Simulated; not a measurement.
Ge:
```yaml
crystal:
  lattice:
    - [0.00000, 2.83790, 2.83790]
    - [2.83790, 0.00000, 2.83790]
    - [2.83790, 2.83790, 0.00000]
  atoms:
    - { symbol: Ge, position: [0.50000, 0.50000, 0.50000] }
    - { symbol: Ge, position: [0.75000, 0.75000, 0.75000] }
```

Relaxed with PBEsol. Special points in fractions of this cell's reciprocal vectors: Γ (0.000, 0.000, 0.000); X (0.500, 0.000, 0.500); U (0.625, 0.250, 0.625); K (0.375, 0.375, 0.750); L (0.500, 0.500, 0.500); W (0.500, 0.250, 0.750).

Q: List the band energies nearest the Fermi level at these points for DFT-PBEsol with PAW potentials.

A: In eV from the Fermi level; about four levels below and three above (degenerate sets whole), none deeper than 8.9 eV; points with the same levels are listed once.

```tsv
k	below	above
Γ	-0.12 -0.01 -0.01 -0.01	2.51 2.51 2.51
X	-8.88 -8.88 -3.07 -3.07	0.66 0.66 9.39 9.39
U	-8.29 -4.33 -2.63	1.07 3.99 7.08
L	-7.60 -1.41 -1.41	0.07 3.68 3.68
W	-8.78 -8.78 -3.90 -3.90	4.23 4.23 4.61 4.61
```

Space group Fd-3m (diamond). The PBEsol relaxation kept the symmetry of its start. The measured gap is 0.79 eV (static lattice; measured zero-point renormalisation of 52 meV added back; as given in Anna Miglio, Véronique Brousseau-Couture, Emile Godbout et al., npj Computational Materials (2020), arXiv:2011.12765), which this level misses. The Fermi level of a semimetal is unsure by some 0.05 eV on such meshes. Spin–orbit coupling is left out wherever it is not named.

Potentials: the later of the program's two PAW sets.
